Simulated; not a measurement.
# SiH4 (singlet): one geometry, many settings at distance H1–H2 along a hydrogen transfer = 1.202 Å

What do other methods and options give for SiH4 (singlet) at this geometry, and how long do they take?

Program: an electronic-structure code, Gaussian basis. Level of theory: the settings change from run to run. These are calculated values, not measurements.

2 further runs of the same task are left out: 2 that didn't finish.

## 1. The system

The geometry derives from fragments relaxed apart (PBE0/def2-TZVP) and kept rigid, so it is no stationary point. A hydrogen atom is moved between rigid fragments.

5 atoms, charge 0, spin multiplicity 1.

Atoms are counted from 1 here; the program's logs count them from 0.

Bond lengths: H2–Si3 1.623 Å, Si3–H4 1.526 Å, Si3–H5 1.526 Å. Angles: H2–Si3–H4 113.7°, H2–Si3–H5 113.7°, H4–Si3–H5 91.2°.

## 2. CCSD/6-31++G**

in.yaml reads:

```yaml
crystal:
  periodic: [false, false, false]
  atoms:
    - {symbol: H, position_ang: [-2.723832, 0.054876, 0.000000]}
    - {symbol: H, position_ang: [-1.521832, 0.054876, 0.000000]}
    - {symbol: Si, position_ang: [0.101168, 0.054876, 0.000000]}
    - {symbol: H, position_ang: [0.713348, -0.819409, 1.090012]}
    - {symbol: H, position_ang: [0.713348, -0.819409, -1.090012]}
basis:
  gaussian: {orbitals: "6-31++G**"}
magnetization: {spin_polarized: false}
hamiltonian: {xc: {name: B3LYP}, pseudopotentials: {relativity: scalar}}
correlation: {method: ccsd, electrons: outside_noble_gas}
scf: {omitted_lower_state_checks: [cluster_reference]}
```

On the command line:

```bash
> dft run in.yaml --threads 1 --pin off --events-out ev --progress --plain --max-ram 2393MiB
```

Log:

```text
Functional definition: B3LYP
  name "B3LYP"
  cite "Stephens, Devlin, Chabalowski & Frisch, J. Phys. Chem. 98, 11623 (1994) doi:10.1021/j100096a001"
  cite "Becke, Phys. Rev. A 38, 3098 (1988) doi:10.1103/PhysRevA.38.3098"
  cite "Lee, Yang & Parr, Phys. Rev. B 37, 785 (1988) doi:10.1103/PhysRevB.37.785"
  cite "Vosko, Wilk & Nusair, Can. J. Phys. 58, 1200 (1980) doi:10.1139/p80-159"
  parameter a0 = 0.2
  parameter ax = 0.72
  parameter ac = 0.81
  exchange = (1 - a0 - ax)*slater_x + ax*b88_x + a0*exact_x
  correlation = (1 - ac)*vwn_rpa_c + ac*lyp_c
these checks for a lower state are left out or cut short: cluster_reference
424 factors; integrals over basis functions are off by at most 7.8e-4 eV
mean field evaluation 1: about -7952.9118 eV, gradient 1.1e1 eV
mean field evaluation 2: about -7952.9088 eV, gradient 1.1e1 eV
mean field evaluation 4: about -7953.2556 eV, gradient 6.0e0 eV
mean field evaluation 8: about -7953.4796 eV, gradient 3.3e-2 eV
mean field evaluation 16: about -7953.4796 eV, gradient 3.4e-6 eV
mean field -7953.47963471 eV, -292.2849855134 hartree, gradient 3.4e-6 eV, S^2 0.000000; 0 other end points of the search recorded, 0 dependent functions left out; unrestricted orbitals would lower it
5 core orbitals not correlated: weight in the atoms' cores, before any rotation towards them, 1.000 or more for the frozen orbitals, at most 0.000 for the correlated occupied ones
reference -7934.28370742 eV, -291.5795481969 hartree; 4, 4 occupied and 38, 38 virtual orbitals, 424 factors
second order -3.72137088 eV of doubles, -0.17841490 eV of singles
cycle   1  -4.39726760 eV  change   -5.0e-1 eV  update   8.9e-2
cycle   2  -4.72328628 eV  change   -3.3e-1 eV  update   4.8e-2
cycle   3  -4.80019027 eV  change   -7.7e-2 eV  update   2.3e-2
cycle   4  -4.80570615 eV  change   -5.5e-3 eV  update   1.1e-2
cycle   5  -4.80859024 eV  change   -2.9e-3 eV  update   3.3e-3
cycle   6  -4.80731551 eV  change    1.3e-3 eV  update   1.3e-3
cycle   7  -4.80744253 eV  change   -1.3e-4 eV  update   5.3e-4
cycle   8  -4.80753787 eV  change   -9.5e-5 eV  update   2.9e-4
cycle   9  -4.80748811 eV  change    5.0e-5 eV  update   1.3e-4
cycle  10  -4.80745937 eV  change    2.9e-5 eV  update   5.8e-5
cycle  11  -4.80747241 eV  change   -1.3e-5 eV  update   1.5e-5
cycle  12  -4.80747123 eV  change    1.2e-6 eV  update   4.8e-6
Total energy: -7939.09117865 eV, -291.7562195062 hartree
Relativity: scalar
Checks for a lower state left out: cluster_reference
```

Run time: 1.6 s. Hardware: 1 thread of Intel Xeon Platinum 8259CL at 2.50GHz, shared host.

From the report: correlation -4.8075 eV; T1 0.013; largest double amplitude 0.27. The orbitals are Kohn-Sham ones, so correlation energy and T1 don't compare with those on Hartree-Fock orbitals.

## 3. CCSDT on UHF/def2-SVP

in.yaml reads:

```yaml
crystal:
  periodic: [false, false, false]
  atoms:
    - {symbol: H, position_ang: [-2.723832, 0.054876, 0.000000]}
    - {symbol: H, position_ang: [-1.521832, 0.054876, 0.000000]}
    - {symbol: Si, position_ang: [0.101168, 0.054876, 0.000000]}
    - {symbol: H, position_ang: [0.713348, -0.819409, 1.090012]}
    - {symbol: H, position_ang: [0.713348, -0.819409, -1.090012]}
basis:
  gaussian: {orbitals: def2-SVP}
magnetization: {spin_polarized: true, initial_magnetization: 0}
correlation: {method: ccsdt, electrons: valence}
```

Launched as before.

Log:

```text
Functional definition: HF
  name "HF"
  cite "Fock, Z. Phys. 61, 126 (1930) doi:10.1007/BF01340294"
  parent pbe
  exchange = exact_x
  correlation = 0
623 factors; integrals over basis functions are off by at most 1.4e-7 eV
mean field evaluation 1: about -7917.1787 eV, gradient 6.0e0 eV
mean field evaluation 2: about -7917.1822 eV, gradient 6.0e0 eV
mean field evaluation 4: about -7917.6041 eV, gradient 3.5e-1 eV
mean field evaluation 8: about -7917.6065 eV, gradient 2.7e-4 eV
mean field evaluation 16: about -7918.7515 eV, gradient 5.7e-4 eV
mean field evaluation 32: about -7917.6003 eV, gradient 3.5e-1 eV
mean field evaluation 64: about -7918.3448 eV, gradient 3.9e0 eV
mean field evaluation 96: about -7916.0849 eV, gradient 1.4e0 eV
mean field evaluation 128: about -7916.2675 eV, gradient 1.8e-3 eV
mean field evaluation 160: about -7916.2675 eV, gradient 3.2e-2 eV
mean field -7918.75152591 eV, -291.0087510548 hartree, gradient 1.7e-6 eV, S^2 0.899436; 5 other end points of the search recorded, 0 dependent functions left out
determinant -7918.75152591 eV, -291.0087510548 hartree, with singles and doubles -7922.39372168 eV, -291.1425992805 hartree
determinant -7916.26751546 eV, -290.9174653544 hartree, with singles and doubles -7921.42812569 eV, -291.1071142824 hartree
determinant -7917.60651693 eV, -290.9666727506 hartree, with singles and doubles -7922.47567115 eV, -291.1456108678 hartree
5 core orbitals not correlated: weight in the atoms' cores, before any rotation towards them, 1.000 or more for the frozen orbitals, at most 0.000 for the correlated occupied ones
reference -7918.75152591 eV, -291.0087510548 hartree; 4, 4 occupied and 29, 29 virtual orbitals, 623 factors
second order -2.76524258 eV of doubles, -0.00000000 eV of singles
cycle   1  -3.32551911 eV  change   -5.6e-1 eV  update   6.7e-2
cycle   2  -3.65893094 eV  change   -3.3e-1 eV  update   3.5e-2
cycle   3  -3.70202605 eV  change   -4.3e-2 eV  update   2.0e-2
cycle   4  -3.72915034 eV  change   -2.7e-2 eV  update   1.5e-2
cycle   5  -3.74349287 eV  change   -1.4e-2 eV  update   1.3e-2
cycle   6  -3.75864675 eV  change   -1.5e-2 eV  update   1.1e-2
cycle   7  -3.78249256 eV  change   -2.4e-2 eV  update   1.1e-2
cycle   8  -3.83372504 eV  change   -5.1e-2 eV  update   1.0e-2
cycle   9  -3.89016079 eV  change   -5.6e-2 eV  update   7.8e-3
cycle  10  -3.90789941 eV  change   -1.8e-2 eV  update   5.3e-3
cycle  11  -3.92736835 eV  change   -1.9e-2 eV  update   3.6e-3
cycle  12  -3.93551227 eV  change   -8.1e-3 eV  update   2.1e-3
cycle  13  -3.93345303 eV  change    2.1e-3 eV  update   1.2e-3
cycle  14  -3.93517263 eV  change   -1.7e-3 eV  update   5.8e-4
cycle  15  -3.93508405 eV  change    8.9e-5 eV  update   2.8e-4
cycle  16  -3.93512280 eV  change   -3.9e-5 eV  update   1.3e-4
cycle  17  -3.93512159 eV  change    1.2e-6 eV  update   6.2e-5
cycle  18  -3.93499694 eV  change    1.2e-4 eV  update   3.2e-5
cycle  19  -3.93500382 eV  change   -6.9e-6 eV  update   1.5e-5
cycle  20  -3.93501240 eV  change   -8.6e-6 eV  update   8.1e-6
cycle  21  -3.93502454 eV  change   -1.2e-5 eV  update   4.6e-6
cycle  22  -3.93501843 eV  change    6.1e-6 eV  update   2.7e-6
cycle  23  -3.93500635 eV  change    1.2e-5 eV  update   1.8e-6
cycle  24  -3.93500143 eV  change    4.9e-6 eV  update   8.6e-7
cycle  25  -3.93500003 eV  change    1.4e-6 eV  update   5.1e-7
cycle  26  -3.93499920 eV  change    8.3e-7 eV  update   3.2e-7
cycle  27  -3.93499857 eV  change    6.3e-7 eV  update   2.0e-7
cycle  28  -3.93499861 eV  change   -3.8e-8 eV  update   1.4e-7
Total energy: -7922.68652453 eV, -291.1533595865 hartree
```

It took 8.5 s on 1 thread of Intel Xeon Platinum 8259CL at 2.50GHz, shared host.

From the report: ⟨S²⟩ of the determinant 0.899 (pure singlet: 0.00); correlation -3.9350 eV; T1 0.116; largest double amplitude 0.45. The determinant is far from a pure spin state, so its energy mixes those of several spin states (harmless only where they are near-degenerate, as at dissociation).

## 4. BCCD(T) on RHF/def2-SVPD

in.yaml: that of step 3 with these lines changed.

```diff
@@ -9,4 +9,5 @@
 basis:
-  gaussian: {orbitals: def2-SVP}
-magnetization: {spin_polarized: true, initial_magnetization: 0}
-correlation: {method: ccsdt, electrons: valence}
+  gaussian: {orbitals: def2-SVPD, point_charges: [{charge: 0.50, position_ang: [3.252, -0.048, -0.829]}]}
+magnetization: {spin_polarized: false}
+correlation: {method: bccd_t, electrons: outside_noble_gas}
+output: {forces: true}
```

Same command.

Log:

```text
Functional definition: HF
  name "HF"
  cite "Fock, Z. Phys. 61, 126 (1930) doi:10.1007/BF01340294"
  parent pbe
  exchange = exact_x
  correlation = 0
550 factors; integrals over basis functions are off by at most 1.1e-3 eV
mean field evaluation 1: about -7917.0529 eV, gradient 9.5e0 eV
mean field evaluation 2: about -7917.0529 eV, gradient 9.5e0 eV
mean field evaluation 4: about -7917.6381 eV, gradient 8.3e-1 eV
mean field evaluation 8: about -7917.6451 eV, gradient 1.2e-3 eV
mean field -7917.64508006 eV, -290.9680899197 hartree, gradient 1.5e-6 eV, S^2 0.000000; 0 other end points of the search recorded, 0 dependent functions left out; unrestricted orbitals would lower it
mean field evaluation 16: about -7917.9430 eV, gradient 9.1e0 eV
unrestricted determinant -7918.86908384 eV, -291.0130712287 hartree, S^2 0.9178
5 core orbitals not correlated: weight in the atoms' cores, before any rotation towards them, 1.000 or more for the frozen orbitals, at most 0.000 for the correlated occupied ones
reference -7917.64508006 eV, -290.9680899197 hartree; 4, 4 occupied and 47, 47 virtual orbitals, 550 factors
second order -3.89659415 eV of doubles, -0.00000000 eV of singles
cycle   1  -4.64801538 eV  change   -7.5e-1 eV  update   9.6e-2
cycle   2  -5.05782272 eV  change   -4.1e-1 eV  update   5.3e-2
cycle   3  -5.11123343 eV  change   -5.3e-2 eV  update   2.6e-2
cycle   4  -5.11930035 eV  change   -8.1e-3 eV  update   1.4e-2
cycle   5  -5.11915553 eV  change    1.4e-4 eV  update   6.2e-3
cycle   6  -5.11788759 eV  change    1.3e-3 eV  update   2.9e-3
cycle   7  -5.11681113 eV  change    1.1e-3 eV  update   1.4e-3
cycle   8  -5.11749461 eV  change   -6.8e-4 eV  update   6.7e-4
cycle   9  -5.11734251 eV  change    1.5e-4 eV  update   3.3e-4
cycle  10  -5.11724537 eV  change    9.7e-5 eV  update   1.2e-4
cycle  11  -5.11730772 eV  change   -6.2e-5 eV  update   3.8e-5
cycle  12  -5.11730083 eV  change    6.9e-6 eV  update   1.3e-5
cycle  13  -5.11730881 eV  change   -8.0e-6 eV  update   4.8e-6
cycle  14  -5.11730478 eV  change    4.0e-6 eV  update   1.8e-6
perturbative correction -0.22361235 eV, -0.0082176024 hartree
the calculation of the forces begins
Total energy: -7922.98599720 eV, -291.1643650042 hartree
Atom 0 at    -2.723832     0.054876     0.000000 Å, force     1.364528    -0.370629     0.003644 eV/Å
Atom 1 at    -1.521832     0.054876     0.000000 Å, force    -1.607946     0.423791    -0.034605 eV/Å
Atom 2 at     0.101168     0.054876     0.000000 Å, force     0.716343    -0.393072     0.205181 eV/Å
Atom 3 at     0.713348    -0.819409     1.090012 Å, force    -0.310926     0.232926     0.094773 eV/Å
Atom 4 at     0.713348    -0.819409    -1.090012 Å, force    -0.128894     0.177639    -0.225588 eV/Å
Dipole moment:    -0.271872     0.073386     0.058496 e Å
```

It took 4 s on 1 thread of Intel Xeon Platinum 8259CL at 2.50GHz, shared host.

From the report: correlation -5.3409 eV; largest double amplitude 0.27.

## 5. The runs in one table

```tsv
level	correlated	functions	energy (eV)	time
CCSD/6-31++G** (on B3LYP orbitals, relativity set)	outside noble gas	47	-7939.0912	1.6 s
CCSDT on UHF/def2-SVP	valence	38	-7922.6865	8.5 s
BCCD(T) on RHF/def2-SVPD (beside a point charge)	outside noble gas	56	-7922.9860	4 s
```

## 6. Summary of results

| quantity | value |
| --- | --- |
| runs | 3 |
| quickest | CCSD/6-31++G** (on B3LYP orbitals, relativity set), 1.6 s |
| slowest | CCSDT on UHF/def2-SVP, 8.5 s |

What this shows: Total energies in different bases, with other cores or another treatment of relativity can't be set against each other. CCSDT on UHF/def2-SVP took 5 times as long as CCSD/6-31++G** (on B3LYP orbitals, relativity set); the jobs differ in more than the method.
